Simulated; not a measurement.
Input file for the program:

Input:
```yaml
crystal:
  lattice:
    - [4.2788083385, 0.0, 0.0]
    - [-2.1394041693, 3.7055567191, 0.0]
    - [0.0, 0.0, 5.9279481582]
  atoms:
    - { symbol: Te, position: [0.2861457249, 0.0, 0.3333333333] }
    - { symbol: Te, position: [0.0, 0.2861457249, 0.6666666667] }
    - { symbol: Te, position: [0.7138542751, 0.7138542751, 0.0] }
kpoints:
  mp_grid: { grid: [11, 11, 7] }
  band_path:
    path:
      - [[0.0, 0.0, 0.0], [0.5, 0.0, 0.0], [0.3333333333, 0.3333333333, 0.0], [0.0, 0.0, 0.0], [0.0, 0.0, 0.5], [0.5, 0.0, 0.5], [0.3333333333, 0.3333333333, 0.5], [0.0, 0.0, 0.5]]  # Γ-M-K-Γ-A-L-H-A
      - [[0.5, 0.0, 0.5], [0.5, 0.0, 0.0]]  # L-M
      - [[0.3333333333, 0.3333333333, 0.5], [0.3333333333, 0.3333333333, 0.0]]  # H-K
    npoints: 12
basis: { xc_grid: 2 }
hamiltonian:
  xc: lda
  pseudopotentials: { paw: { folder: ./paw }, kind: paw }
scf:
  n_extra_bands: 8
  convergence: { dr2_threshold: 0.0000000001 }
  occupations: { method: gaussian, width: 0.05 }
checkpoint: { write: metal.run }
output:
  forces: true
  stress: true
  eigenvalues: true
  cutoff_correction: 700 eV
  dos:
    e_range: [-15.0, 12.0]
    de: 0.05
    nscf_kmesh: { grid: [17, 17, 11] }
    projected: { site_lists: { cell: [Te] } }
```

Output (shortened):

```
Pseudopotential: Te, paw, valence charge 16
Functional definition: SPW92
Crystal: 3 atoms, lattice volume = 93.990 Å³
Basis set: ecut = 420 eV, 1837 PW (Γ), exchange–correlation on 60×60×80 points (8 copies of the dense FFT grid, shifted against one another)
Bands: 32, of which v1, the nominal top of the filled ones, is band 24 counted from 1 (23 counted from 0)
Symmetry: 6 space group operations
Space group: P3121 (ITA 152), of the structure as read, at distance tolerance 4.5e-5 Å
k-points: 94 of 847 (time reversal used)
SCF iter   1: F=—  HF=-20481.852166 eV  |F-HF|=—  |Δ(HF+E_count)|=         —  Δρ=1.43e-2  dr2=1.34e-1  ethr=3.10e-3  ⟨swp⟩=10.5  Hψ=17455  notcnv=0  defer=25
preconditioner: auto → Resta (q_TF=auto, 2.439 Å⁻¹)
SCF iter   2: F=—  HF=-20481.825537 eV  |F-HF|=—  |Δ(HF+E_count)|=   2.66e-2  Δρ=7.90e-3  dr2=4.05e-2  ethr=2.79e-4  ⟨swp⟩=2.0  Hψ=4201  notcnv=0  defer=287
SCF iter   3: F=—  HF=-20481.816534 eV  |F-HF|=—  |Δ(HF+E_count)|=   9.00e-3  Δρ=7.08e-4  dr2=4.71e-4  ethr=8.45e-5  ⟨swp⟩=3.0  Hψ=4156  notcnv=0  defer=295
SCF iter   4: F=—  HF=-20481.816505 eV  |F-HF|=—  |Δ(HF+E_count)|=   2.84e-5  Δρ=2.09e-4  dr2=4.61e-5  ethr=9.82e-7  ⟨swp⟩=2.0  Hψ=4965  notcnv=0  defer=295
SCF iter   5: F=—  HF=-20481.816508 eV  |F-HF|=—  |Δ(HF+E_count)|=   2.67e-6  Δρ=6.63e-5  dr2=5.42e-6  ethr=9.60e-8  ⟨swp⟩=2.0  Hψ=4963  notcnv=0  defer=295
SCF iter   6: F=—  HF=-20481.816508 eV  |F-HF|=—  |Δ(HF+E_count)|=   4.39e-7  Δρ=1.21e-5  dr2=1.20e-7  ethr=1.13e-8  ⟨swp⟩=3.0  Hψ=4963  notcnv=0  defer=295
SCF iter   7: F=—  HF=-20481.816510 eV  |F-HF|=—  |Δ(HF+E_count)|=   2.45e-6  Δρ=1.52e-6  dr2=1.89e-9  ethr=2.51e-10  ⟨swp⟩=2.2  Hψ=3642  notcnv=0  defer=295
SCF iter   8: F=-20481.816510 eV  HF=-20481.816510 eV  |F-HF|=2.18e-11  |Δ(HF+E_count)|=   1.07e-9  Δρ=3.40e-7  dr2=8.47e-11  ethr=1.00e-12  ⟨swp⟩=13.4  Hψ=17403  notcnv=0
SCF 1 converged in 8 iterations: F = -20481.816510 eV  dr2 = 8.47e-11
NSCF: frozen V_eff on 111 k-points
NSCF: frozen V_eff on 318 k-points
SCF converged after 8 iterations
Free energy (F): -20481.816510 eV
Harris-Foulkes:  -20481.816510 eV  (|F-HF|=2.18e-11)
Internal energy: -20481.816510 eV  (E = F + TS)
E sigma→0 (E₀):  -20481.816510 eV
Estimated correction to a cutoff of 700 eV: -0.005867 eV
Fermi energy:    9.769215 eV
--- Per-component energies (eV) ---
  E_band       = -757.690134
  E_kinetic    = 520.326866
  E_local      = -4680.568536  (includes V_loc(G=0)·N_el)
  E_nonlocal   = 210.569339
  E_hartree    = 2342.625783
  E_xc         = -367.944465
  E_vxc        = -309.904704  (∫ρ·V_xc dr)
  E_paw        = -13549.540440  (= ΣΔE_a)
  E_vpaw       = -1183.365308  (= ΣTr[D̂ρ^β])
  E_aug_tail   = 0.000216  (compensation charges beyond the density's cutoff)
  E_ewald      = -4959.321200
  E_core_change = 2.035927  (= ΣΔE_core)
  E_smearing   =  0.000000  (= −TS)
  E_closure    =  0.000000  (closes the sum)
  Σ components = -20481.816510   (vs F -20481.816510, Δ=0.00e0)
  [band-id]    e_kinetic+e_local+e_nonlocal+2·e_hartree+e_vxc+e_vpaw+e_augmentation_tail = -757.690560   (vs E_band -757.690134, Δ=-4.26e-4)
--- Forces (eV/Å), atoms counted from 1 ---
  atom   1  Te     0.00388259     0.00000000     0.00000000
  atom   2  Te    -0.00194130     0.00336242     0.00000000
  atom   3  Te    -0.00194130    -0.00336242     0.00000000
  max |Σ_I F_I| component: 9.54e-18 eV/Å
--- Stress (GPa, compression-positive) ---
       -0.011697       0.000000       0.000000
        0.000000      -0.011697       0.000000
        0.000000       0.000000      -0.015564
  P = ⅓ Tr σ = -0.0130 GPa (-0.130 kbar)
--- Band table (eV; the first three rows and the last of 94) ---
  k-point 0: bands = ["-27.6779", "-27.6779", "-27.6317", "-27.6317", "-27.6303", "-27.5664", "-27.5221", "-27.5221", "-27.5204", "-27.4965", "-27.4885", "-27.4885", "-27.4686", "-27.4574", "-27.4574", "-4.3826", "-0.9343", "-0.9343", "6.7654", "7.1170", …
  k-point 1: bands = ["-27.6863", "-27.6672", "-27.6357", "-27.6310", "-27.6265", "-27.5710", "-27.5235", "-27.5207", "-27.5201", "-27.4961", "-27.4889", "-27.4888", "-27.4663", "-27.4615", "-27.4538", "-4.3068", "-1.7831", "-0.0479", "6.6555", "6.7953", …
  k-point 2: bands = ["-27.6919", "-27.6553", "-27.6386", "-27.6332", "-27.6198", "-27.5826", "-27.5240", "-27.5215", "-27.5180", "-27.4949", "-27.4899", "-27.4897", "-27.4651", "-27.4610", "-27.4519", "-4.0804", "-2.5446", "0.7766", "6.0655", "6.8750", …
  k-point 93: bands = ["-27.6927", "-27.6405", "-27.6359", "-27.6338", "-27.6062", "-27.5936", "-27.5264", "-27.5246", "-27.5122", "-27.4983", "-27.4895", "-27.4880", "-27.4796", "-27.4715", "-27.4396", "-2.3279", "-2.0426", "-0.9530", "3.9746", "4.2878", …
```

Cost: very roughly 110 core-seconds on shared cores.

Space group P3_121 (trigonal Se type). Symmetry was held in the LDA relaxation. A crystal of weakly bound chains computed without a dispersion correction: the cell and the soft elastic constants depend strongly on that. The measured gap is 0.33 eV (compiled measured gap; kind and temperature not stated; temperature not stated; as given in Manish Kothakonda, Aaron D. Kaplan, Eric B. Isaacs et al., ACS Materials Au (2022), arXiv:2208.02841), which this level misses. Scalar-relativistic: spin–orbit coupling is off unless named, which matters more the heavier the elements.

Potentials: the earlier of the program's two PAW sets. The files were generated under PBE; for other functionals the program regenerates the frozen cores, and for LDA and PBEsol the local potential too.

The program is a plane-wave DFT code.
